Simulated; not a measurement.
# C2H (doublet): PBE, r2SCAN over a scan of the distance C1–C2, 6-31G

How well do these functionals follow the top wave-function level for C2H (doublet) over a scan of the distance C1–C2?

Program: an electronic-structure code, Gaussian basis. Level of theory: 6-31G, all electrons in the functionals. These are calculated values, not measurements.

Plan: PBE, r2SCAN, at 0.974 Å; 1.093 Å; 1.200 Å; 1.320 Å; 1.432 Å; 1.617 Å; 1.884 Å; 2.187 Å; 2.677 Å; 3.181 Å; 4.156 Å.

31 further runs of the same task are left out: 5 for a known fault of the program, 22 that didn't finish, 4 set aside as unsound or not needed. Runs told in other sessions of the task aren't counted.

## (1) What is computed

The geometry derives from a PBE0/def2-TZVP stationary point (not a proven minimum). One bond is set to the value named and the two fragments are kept rigid.

3 atoms, charge 0, spin multiplicity 2.

Atoms are counted from 1 here; the program's logs count them from 0.

Bond lengths: C1–C2 1.200 Å, C1–H3 1.066 Å. Angles: C2–C1–H3 180.0°.

No dispersion term is added.

The geometry shown and the zero of energy belong to the point 1.200 Å. The yardstick, FCI, and other wave-function levels (R restricted, U unrestricted, valence and pair active spaces) come from earlier runs.

## (2) PBE, 0.974 Å

File in.yaml:

```yaml
crystal:
  periodic: [false, false, false]
  atoms:
    - {symbol: C, position_ang: [0.000000, 0.000000, -0.030672]}
    - {symbol: C, position_ang: [0.000000, 0.000000, -1.004672]}
    - {symbol: H, position_ang: [0.000000, 0.000000, 1.035345]}
basis:
  gaussian: {orbitals: 6-31G}
magnetization: {spin_polarized: true, initial_magnetization: 1}
hamiltonian: {xc: {name: PBE}}
output: {orbitals: {seedname: orbitals}}
```

Launch:

```sh
$ dft run in.yaml --threads 1 --pin off --events-out ev --progress --plain --max-ram 2393MiB
```

What it wrote:

```text
Functional definition: PBE
  name "PBE"
  cite "Perdew, Burke & Ernzerhof, Phys. Rev. Lett. 77, 3865 (1996) doi:10.1103/PhysRevLett.77.3865"
  parent pbe
  parameter kappa = 0.804
  parameter beta = 0.06672455060314922
  exchange = pbe_x(kappa = kappa, mu = beta*pi^2/3)
  correlation = pbe_c(beta = beta)
286 factors; integrals over basis functions are off by at most 2.2e-4 eV
mean field evaluation 1: about -2071.0002 eV, gradient 2.9e1 eV
mean field evaluation 2: about -2068.9545 eV, gradient 3.6e1 eV
mean field evaluation 4: about -2076.0487 eV, gradient 5.8e-1 eV
mean field evaluation 8: about -2076.0481 eV, gradient 5.7e-3 eV
mean field -2076.04813885 eV, -76.2933619069 hartree, gradient 1.2e-5 eV, S^2 0.758159; 0 other end points of the search recorded, 0 dependent functions left out
reference -2076.04815344 eV, -76.2933624430 hartree; 7, 6 occupied and 13, 14 virtual orbitals, 286 factors
Total energy: -2076.04815344 eV, -76.2933624430 hartree
```

Wall time 0.39 s (1 thread of Arm Neoverse V1, shared host).

From the report: ⟨S²⟩ of the determinant 0.758 (pure doublet: 0.75).

## (3) PBE, 1.093 Å

File in.yaml:

```yaml
crystal:
  periodic: [false, false, false]
  atoms:
    - {symbol: C, position_ang: [0.000000, 0.000000, 0.008994]}
    - {symbol: C, position_ang: [0.000000, 0.000000, -1.084006]}
    - {symbol: H, position_ang: [0.000000, 0.000000, 1.075011]}
basis:
  gaussian: {orbitals: 6-31G}
magnetization: {spin_polarized: true, initial_magnetization: 1}
hamiltonian: {xc: {name: PBE}}
output: {orbitals: {seedname: orbitals}}
```

Launched as before.

What it wrote:

```text
Functional definition: PBE
  name "PBE"
  cite "Perdew, Burke & Ernzerhof, Phys. Rev. Lett. 77, 3865 (1996) doi:10.1103/PhysRevLett.77.3865"
  parent pbe
  parameter kappa = 0.804
  parameter beta = 0.06672455060314922
  exchange = pbe_x(kappa = kappa, mu = beta*pi^2/3)
  correlation = pbe_c(beta = beta)
286 factors; integrals over basis functions are off by at most 2.4e-4 eV
mean field evaluation 1: about -2076.4065 eV, gradient 2.6e1 eV
mean field evaluation 2: about -2072.7568 eV, gradient 3.6e1 eV
mean field evaluation 4: about -2080.1537 eV, gradient 1.1e0 eV
mean field evaluation 8: about -2080.1590 eV, gradient 1.2e-2 eV
mean field evaluation 16: about -2078.1953 eV, gradient 1.0e0 eV
mean field -2080.15898753 eV, -76.4444328095 hartree, gradient 1.4e-5 eV, S^2 0.763769; 4 other end points of the search recorded, 0 dependent functions left out
reference -2080.15900245 eV, -76.4444333577 hartree; 7, 6 occupied and 13, 14 virtual orbitals, 286 factors
Total energy: -2080.15900245 eV, -76.4444333577 hartree
```

Wall time 0.66 s (1 thread of Arm Neoverse V1, shared host).

From the report: ⟨S²⟩ of the determinant 0.764 (pure doublet: 0.75).

## (4) PBE, 1.200 Å

File in.yaml:

```yaml
crystal:
  periodic: [false, false, false]
  atoms:
    - {symbol: C, position_ang: [0.000000, 0.000000, 0.044733]}
    - {symbol: C, position_ang: [0.000000, 0.000000, -1.155483]}
    - {symbol: H, position_ang: [0.000000, 0.000000, 1.110750]}
basis:
  gaussian: {orbitals: 6-31G}
magnetization: {spin_polarized: true, initial_magnetization: 1}
hamiltonian: {xc: {name: PBE}}
output: {orbitals: {seedname: orbitals}}
```

Same command.

What it wrote:

```text
Functional definition: PBE
  name "PBE"
  cite "Perdew, Burke & Ernzerhof, Phys. Rev. Lett. 77, 3865 (1996) doi:10.1103/PhysRevLett.77.3865"
  parent pbe
  parameter kappa = 0.804
  parameter beta = 0.06672455060314922
  exchange = pbe_x(kappa = kappa, mu = beta*pi^2/3)
  correlation = pbe_c(beta = beta)
286 factors; integrals over basis functions are off by at most 2.5e-4 eV
mean field evaluation 1: about -2078.2653 eV, gradient 2.3e1 eV
mean field evaluation 2: about -2068.0059 eV, gradient 4.4e1 eV
mean field evaluation 4: about -2081.0623 eV, gradient 6.1e0 eV
mean field evaluation 8: about -2081.2639 eV, gradient 6.2e-2 eV
mean field evaluation 16: about -2078.7996 eV, gradient 1.5e1 eV
mean field evaluation 32: about -2081.2639 eV, gradient 3.3e-6 eV
mean field -2081.26390620 eV, -76.4850378215 hartree, gradient 3.3e-6 eV, S^2 0.772470; 4 other end points of the search recorded, 0 dependent functions left out
reference -2081.26392162 eV, -76.4850383881 hartree; 7, 6 occupied and 13, 14 virtual orbitals, 286 factors
Total energy: -2081.26392162 eV, -76.4850383881 hartree
```

Wall time 0.69 s (1 thread of Arm Neoverse V1, shared host).

From the report: ⟨S²⟩ of the determinant 0.772 (pure doublet: 0.75).

## (5) PBE, 1.320 Å

File in.yaml:

```yaml
crystal:
  periodic: [false, false, false]
  atoms:
    - {symbol: C, position_ang: [0.000000, 0.000000, 0.084661]}
    - {symbol: C, position_ang: [0.000000, 0.000000, -1.235339]}
    - {symbol: H, position_ang: [0.000000, 0.000000, 1.150678]}
basis:
  gaussian: {orbitals: 6-31G}
magnetization: {spin_polarized: true, initial_magnetization: 1}
hamiltonian: {xc: {name: PBE}}
output: {orbitals: {seedname: orbitals}}
```

Launched as before.

What it wrote:

```text
Functional definition: PBE
  name "PBE"
  cite "Perdew, Burke & Ernzerhof, Phys. Rev. Lett. 77, 3865 (1996) doi:10.1103/PhysRevLett.77.3865"
  parent pbe
  parameter kappa = 0.804
  parameter beta = 0.06672455060314922
  exchange = pbe_x(kappa = kappa, mu = beta*pi^2/3)
  correlation = pbe_c(beta = beta)
286 factors; integrals over basis functions are off by at most 2.6e-4 eV
mean field evaluation 1: about -2079.5045 eV, gradient 1.4e1 eV
mean field evaluation 2: about -2076.1852 eV, gradient 2.7e1 eV
mean field evaluation 4: about -2080.0807 eV, gradient 1.2e1 eV
mean field evaluation 8: about -2080.9498 eV, gradient 1.3e-1 eV
mean field evaluation 16: about -2080.9482 eV, gradient 7.5e-5 eV
mean field evaluation 32: about -2080.9490 eV, gradient 3.5e-1 eV
mean field evaluation 64: about -2080.9511 eV, gradient 4.8e-2 eV
mean field -2080.96188958 eV, -76.4739389153 hartree, gradient 2.7e-6 eV, S^2 0.759011; 9 other end points of the search recorded, 0 dependent functions left out
reference -2080.96190536 eV, -76.4739394954 hartree; 7, 6 occupied and 13, 14 virtual orbitals, 286 factors
Total energy: -2080.96190536 eV, -76.4739394954 hartree
```

It took 1.7 s on 1 thread of Arm Neoverse V1, shared host.

From the report: ⟨S²⟩ of the determinant 0.759 (pure doublet: 0.75).

From 1.200 Å: +29.1 kJ/mol.

## (6) PBE, 1.432 Å

File in.yaml:

```yaml
crystal:
  periodic: [false, false, false]
  atoms:
    - {symbol: C, position_ang: [0.000000, 0.000000, 0.121994]}
    - {symbol: C, position_ang: [0.000000, 0.000000, -1.310006]}
    - {symbol: H, position_ang: [0.000000, 0.000000, 1.188011]}
basis:
  gaussian: {orbitals: 6-31G}
magnetization: {spin_polarized: true, initial_magnetization: 1}
hamiltonian: {xc: {name: PBE}}
output: {orbitals: {seedname: orbitals}}
```

Launched as before.

What it wrote:

```text
Functional definition: PBE
  name "PBE"
  cite "Perdew, Burke & Ernzerhof, Phys. Rev. Lett. 77, 3865 (1996) doi:10.1103/PhysRevLett.77.3865"
  parent pbe
  parameter kappa = 0.804
  parameter beta = 0.06672455060314922
  exchange = pbe_x(kappa = kappa, mu = beta*pi^2/3)
  correlation = pbe_c(beta = beta)
286 factors; integrals over basis functions are off by at most 2.7e-4 eV
mean field evaluation 1: about -2079.5269 eV, gradient 1.2e1 eV
mean field evaluation 2: about -2079.8645 eV, gradient 9.8e0 eV
mean field evaluation 4: about -2080.4585 eV, gradient 1.7e0 eV
mean field evaluation 8: about -2080.4719 eV, gradient 3.2e-2 eV
mean field evaluation 16: about -2080.4720 eV, gradient 1.2e-4 eV
mean field evaluation 32: about -2080.4720 eV, gradient 3.5e-6 eV
mean field -2080.47198128 eV, -76.4559351175 hartree, gradient 2.9e-6 eV, S^2 0.752387; 6 other end points of the search recorded, 0 dependent functions left out
reference -2080.47199679 eV, -76.4559356875 hartree; 7, 6 occupied and 13, 14 virtual orbitals, 286 factors
Total energy: -2080.47199679 eV, -76.4559356875 hartree
```

Wall time 0.87 s (1 thread of Arm Neoverse V1, shared host).

From the report: ⟨S²⟩ of the determinant 0.752 (pure doublet: 0.75).

From 1.200 Å: +76.4 kJ/mol.

## (7) PBE, 1.617 Å

File in.yaml:

```yaml
crystal:
  periodic: [false, false, false]
  atoms:
    - {symbol: C, position_ang: [0.000000, 0.000000, 0.183661]}
    - {symbol: C, position_ang: [0.000000, 0.000000, -1.433339]}
    - {symbol: H, position_ang: [0.000000, 0.000000, 1.249678]}
basis:
  gaussian: {orbitals: 6-31G}
magnetization: {spin_polarized: true, initial_magnetization: 1}
hamiltonian: {xc: {name: PBE}}
output: {orbitals: {seedname: orbitals}}
```

Launched as before.

What it wrote:

```text
Functional definition: PBE
  name "PBE"
  cite "Perdew, Burke & Ernzerhof, Phys. Rev. Lett. 77, 3865 (1996) doi:10.1103/PhysRevLett.77.3865"
  parent pbe
  parameter kappa = 0.804
  parameter beta = 0.06672455060314922
  exchange = pbe_x(kappa = kappa, mu = beta*pi^2/3)
  correlation = pbe_c(beta = beta)
286 factors; integrals over basis functions are off by at most 2.7e-4 eV
mean field evaluation 1: about -2078.3318 eV, gradient 1.2e1 eV
mean field evaluation 2: about -2073.2937 eV, gradient 3.1e1 eV
mean field evaluation 4: about -2079.1713 eV, gradient 8.3e-1 eV
mean field evaluation 8: about -2079.1761 eV, gradient 6.1e-2 eV
mean field evaluation 16: about -2079.1762 eV, gradient 7.4e-6 eV
mean field evaluation 32: about -2079.1762 eV, gradient 6.2e-5 eV
mean field -2079.17621728 eV, -76.4083166689 hartree, gradient 5.6e-6 eV, S^2 0.756326; 7 other end points of the search recorded, 0 dependent functions left out
reference -2079.17623343 eV, -76.4083172624 hartree; 7, 6 occupied and 13, 14 virtual orbitals, 286 factors
Total energy: -2079.17623343 eV, -76.4083172624 hartree
```

It took 1 s on 1 thread of Arm Neoverse V1, shared host.

From the report: ⟨S²⟩ of the determinant 0.756 (pure doublet: 0.75).

From 1.200 Å: +201.4 kJ/mol.

## (8) PBE, 1.884 Å

File in.yaml:

```yaml
crystal:
  periodic: [false, false, false]
  atoms:
    - {symbol: C, position_ang: [0.000000, 0.000000, 0.272661]}
    - {symbol: C, position_ang: [0.000000, 0.000000, -1.611339]}
    - {symbol: H, position_ang: [0.000000, 0.000000, 1.338678]}
basis:
  gaussian: {orbitals: 6-31G}
magnetization: {spin_polarized: true, initial_magnetization: 1}
hamiltonian: {xc: {name: PBE}}
output: {orbitals: {seedname: orbitals}}
```

The command is unchanged.

What it wrote:

```text
Functional definition: PBE
  name "PBE"
  cite "Perdew, Burke & Ernzerhof, Phys. Rev. Lett. 77, 3865 (1996) doi:10.1103/PhysRevLett.77.3865"
  parent pbe
  parameter kappa = 0.804
  parameter beta = 0.06672455060314922
  exchange = pbe_x(kappa = kappa, mu = beta*pi^2/3)
  correlation = pbe_c(beta = beta)
286 factors; integrals over basis functions are off by at most 2.7e-4 eV
mean field evaluation 1: about -2074.4520 eV, gradient 2.2e1 eV
mean field evaluation 2: about -2028.2328 eV, gradient 7.4e1 eV
mean field evaluation 4: about -2076.9161 eV, gradient 4.1e0 eV
mean field evaluation 8: about -2077.0240 eV, gradient 2.7e-1 eV
mean field evaluation 16: about -2077.0487 eV, gradient 3.0e-3 eV
mean field evaluation 32: about -2077.0344 eV, gradient 8.4e-1 eV
mean field -2077.04868909 eV, -76.3301314500 hartree, gradient 2.5e-5 eV, S^2 1.051298; 8 other end points of the search recorded, 0 dependent functions left out
reference -2077.04870648 eV, -76.3301320890 hartree; 7, 6 occupied and 13, 14 virtual orbitals, 286 factors
Total energy: -2077.04870648 eV, -76.3301320890 hartree
```

It took 1.1 s on 1 thread of Arm Neoverse V1, shared host.

From the report: ⟨S²⟩ of the determinant 1.051 (pure doublet: 0.75).

From 1.200 Å: +406.7 kJ/mol.

## (9) PBE, 2.187 Å

File in.yaml:

```yaml
crystal:
  periodic: [false, false, false]
  atoms:
    - {symbol: C, position_ang: [0.000000, 0.000000, 0.373661]}
    - {symbol: C, position_ang: [0.000000, 0.000000, -1.813339]}
    - {symbol: H, position_ang: [0.000000, 0.000000, 1.439678]}
basis:
  gaussian: {orbitals: 6-31G}
magnetization: {spin_polarized: true, initial_magnetization: 1}
hamiltonian: {xc: {name: PBE}}
output: {orbitals: {seedname: orbitals}}
```

Launched as before.

What it wrote (excerpt; [...] marks lines left out):

```text
Functional definition: PBE
  name "PBE"
  cite "Perdew, Burke & Ernzerhof, Phys. Rev. Lett. 77, 3865 (1996) doi:10.1103/PhysRevLett.77.3865"
  parent pbe
[...]
286 factors; integrals over basis functions are off by at most 2.8e-4 eV
[...]
mean field -2075.31316401 eV, -76.2663520797 hartree, gradient 7.7e-6 eV, S^2 1.538877; 9 other end points of the search recorded, 0 dependent functions left out
reference -2075.31318254 eV, -76.2663527607 hartree; 7, 6 occupied and 13, 14 virtual orbitals, 286 factors
Total energy: -2075.31318254 eV, -76.2663527607 hartree
```

Wall time 1.8 s (1 thread of Arm Neoverse V1, shared host).

From the report: ⟨S²⟩ of the determinant 1.539 (pure doublet: 0.75). The determinant of PBE (⟨S²⟩ 1.54) is far from a pure spin state, so its energy mixes those of several spin states; that is harmless only where they are near-degenerate.

From 1.200 Å: +574.2 kJ/mol.

## (10) PBE, 2.677 Å

File in.yaml:

```yaml
crystal:
  periodic: [false, false, false]
  atoms:
    - {symbol: C, position_ang: [0.000000, 0.000000, 0.536994]}
    - {symbol: C, position_ang: [0.000000, 0.000000, -2.140006]}
    - {symbol: H, position_ang: [0.000000, 0.000000, 1.603011]}
basis:
  gaussian: {orbitals: 6-31G}
magnetization: {spin_polarized: true, initial_magnetization: 1}
hamiltonian: {xc: {name: PBE}}
output: {orbitals: {seedname: orbitals}}
```

The command is unchanged.

What it wrote (excerpt; [...] marks lines left out):

```text
Functional definition: PBE
  name "PBE"
  cite "Perdew, Burke & Ernzerhof, Phys. Rev. Lett. 77, 3865 (1996) doi:10.1103/PhysRevLett.77.3865"
  parent pbe
[...]
286 factors; integrals over basis functions are off by at most 2.9e-4 eV
[...]
mean field -2073.75596745 eV, -76.2091261615 hartree, gradient 5.2e-6 eV, S^2 1.724855; 17 other end points of the search recorded, 0 dependent functions left out
reference -2073.75598783 eV, -76.2091269106 hartree; 7, 6 occupied and 13, 14 virtual orbitals, 286 factors
Total energy: -2073.75598783 eV, -76.2091269106 hartree
```

Wall time 2.6 s (1 thread of Arm Neoverse V1, shared host).

From the report: ⟨S²⟩ of the determinant 1.725 (pure doublet: 0.75). The determinant of PBE (⟨S²⟩ 1.72) is far from a pure spin state, so its energy mixes those of several spin states; that is harmless only where they are near-degenerate.

From 1.200 Å: +724.4 kJ/mol.

## (11) PBE, 3.181 Å

File in.yaml:

```yaml
crystal:
  periodic: [false, false, false]
  atoms:
    - {symbol: C, position_ang: [0.000000, 0.000000, 0.704994]}
    - {symbol: C, position_ang: [0.000000, 0.000000, -2.476006]}
    - {symbol: H, position_ang: [0.000000, 0.000000, 1.771011]}
basis:
  gaussian: {orbitals: 6-31G}
magnetization: {spin_polarized: true, initial_magnetization: 1}
hamiltonian: {xc: {name: PBE}}
output: {orbitals: {seedname: orbitals}}
```

Launched as before.

What it wrote (excerpt; [...] marks lines left out):

```text
Functional definition: PBE
  name "PBE"
  cite "Perdew, Burke & Ernzerhof, Phys. Rev. Lett. 77, 3865 (1996) doi:10.1103/PhysRevLett.77.3865"
  parent pbe
[...]
286 factors; integrals over basis functions are off by at most 3.1e-4 eV
[...]
mean field -2073.21439536 eV, -76.1892237542 hartree, gradient 5.3e-6 eV, S^2 1.778386; 26 other end points of the search recorded, 0 dependent functions left out
reference -2073.21441827 eV, -76.1892245962 hartree; 7, 6 occupied and 13, 14 virtual orbitals, 286 factors
Total energy: -2073.21441827 eV, -76.1892245962 hartree
```

Wall time 6 s (1 thread of Arm Neoverse V1, shared host).

From the report: ⟨S²⟩ of the determinant 1.778 (pure doublet: 0.75). The determinant of PBE (⟨S²⟩ 1.78) is far from a pure spin state, so its energy mixes those of several spin states; that is harmless only where they are near-degenerate.

From 1.200 Å: +776.7 kJ/mol.

## (12) PBE, 4.156 Å

File in.yaml:

```yaml
crystal:
  periodic: [false, false, false]
  atoms:
    - {symbol: C, position_ang: [0.000000, 0.000000, 1.029994]}
    - {symbol: C, position_ang: [0.000000, 0.000000, -3.126006]}
    - {symbol: H, position_ang: [0.000000, 0.000000, 2.096011]}
basis:
  gaussian: {orbitals: 6-31G}
magnetization: {spin_polarized: true, initial_magnetization: 1}
hamiltonian: {xc: {name: PBE}}
output: {orbitals: {seedname: orbitals}}
```

Launched as before.

What it wrote (excerpt; [...] marks lines left out):

```text
Functional definition: PBE
  name "PBE"
  cite "Perdew, Burke & Ernzerhof, Phys. Rev. Lett. 77, 3865 (1996) doi:10.1103/PhysRevLett.77.3865"
  parent pbe
[...]
286 factors; integrals over basis functions are off by at most 3.1e-4 eV
[...]
mean field -2072.99809221 eV, -76.1812747602 hartree, gradient 3.1e-6 eV, S^2 1.917395; 30 other end points of the search recorded, 0 dependent functions left out
reference -2072.99811761 eV, -76.1812756936 hartree; 7, 6 occupied and 13, 14 virtual orbitals, 286 factors
Total energy: -2072.99811761 eV, -76.1812756936 hartree
```

It took 9 s on 1 thread of Arm Neoverse V1, shared host.

From the report: ⟨S²⟩ of the determinant 1.917 (pure doublet: 0.75). The determinant of PBE (⟨S²⟩ 1.92) is far from a pure spin state, so its energy mixes those of several spin states; that is harmless only where they are near-degenerate.

From 1.200 Å: +797.5 kJ/mol.

## (13) r2SCAN, 0.974 Å

File in.yaml:

```yaml
crystal:
  periodic: [false, false, false]
  atoms:
    - {symbol: C, position_ang: [0.000000, 0.000000, -0.030672]}
    - {symbol: C, position_ang: [0.000000, 0.000000, -1.004672]}
    - {symbol: H, position_ang: [0.000000, 0.000000, 1.035345]}
basis:
  gaussian: {orbitals: 6-31G}
magnetization: {spin_polarized: true, initial_magnetization: 1}
hamiltonian: {xc: {name: r2SCAN}}
output: {forces: true}
```

Launched as before.

What it wrote (excerpt; [...] marks lines left out):

```text
Functional definition: r2SCAN
  name "r2SCAN"
  cite "Furness, Kaplan, Ning, Perdew & Sun, J. Phys. Chem. Lett. 11, 8208 (2020) doi:10.1021/acs.jpclett.0c02405"
  cite "Furness, Kaplan, Ning, Perdew & Sun, J. Phys. Chem. Lett. 11, 9248 (2020) doi:10.1021/acs.jpclett.0c03077"
  parent r2scan
[...]
286 factors; integrals over basis functions are off by at most 2.2e-4 eV
[...]
mean field -2077.69431580 eV, -76.3538577938 hartree, gradient 1.0e-5 eV, S^2 0.765326; 0 other end points of the search recorded, 0 dependent functions left out
[...]
reference -2077.69431998 eV, -76.3538579474 hartree; 7, 6 occupied and 13, 14 virtual orbitals, 286 factors
Total energy: -2077.69431998 eV, -76.3538579474 hartree
Atom 0 at     0.000000     0.000000    -0.030672 Å, force     0.000000     0.000000    52.979356 eV/Å
Atom 1 at     0.000000     0.000000    -1.004672 Å, force    -0.000000    -0.000000   -52.625766 eV/Å
Atom 2 at     0.000000     0.000000     1.035345 Å, force    -0.000000    -0.000000    -0.353591 eV/Å
Dipole moment:     0.000000     0.000000     0.130970 e Å
```

It took 1.1 s on 1 thread of Arm Neoverse V1, shared host.

From the report: ⟨S²⟩ of the determinant 0.765 (pure doublet: 0.75).

## (14) r2SCAN, 1.093 Å

File in.yaml:

```yaml
crystal:
  periodic: [false, false, false]
  atoms:
    - {symbol: C, position_ang: [0.000000, 0.000000, 0.008994]}
    - {symbol: C, position_ang: [0.000000, 0.000000, -1.084006]}
    - {symbol: H, position_ang: [0.000000, 0.000000, 1.075011]}
basis:
  gaussian: {orbitals: 6-31G}
magnetization: {spin_polarized: true, initial_magnetization: 1}
hamiltonian: {xc: {name: r2SCAN}}
```

Same command.

What it wrote:

```text
Functional definition: r2SCAN
  name "r2SCAN"
  cite "Furness, Kaplan, Ning, Perdew & Sun, J. Phys. Chem. Lett. 11, 8208 (2020) doi:10.1021/acs.jpclett.0c02405"
  cite "Furness, Kaplan, Ning, Perdew & Sun, J. Phys. Chem. Lett. 11, 9248 (2020) doi:10.1021/acs.jpclett.0c03077"
  parent r2scan
  parameter k0 = 0.174
  parameter k1 = 0.065
  parameter a1 = 4.9479
  exchange = r2scan_x(k0 = k0, k1 = k1, a1 = a1)
  correlation = r2scan_c
286 factors; integrals over basis functions are off by at most 2.4e-4 eV
mean field evaluation 1: about -2078.7634 eV, gradient 2.3e1 eV
mean field evaluation 2: about -2077.1032 eV, gradient 2.9e1 eV
mean field evaluation 4: about -2081.7295 eV, gradient 7.4e-1 eV
mean field evaluation 8: about -2081.7406 eV, gradient 8.6e-3 eV
mean field -2081.74061700 eV, -76.5025566203 hartree, gradient 4.0e-5 eV, S^2 0.778828; 0 other end points of the search recorded, 0 dependent functions left out
reference -2081.74062114 eV, -76.5025567725 hartree; 7, 6 occupied and 13, 14 virtual orbitals, 286 factors
Total energy: -2081.74062114 eV, -76.5025567725 hartree
```

It took 0.9 s on 1 thread of Arm Neoverse V1, shared host.

From the report: ⟨S²⟩ of the determinant 0.779 (pure doublet: 0.75).

(Part 1 of 2 ends here.)
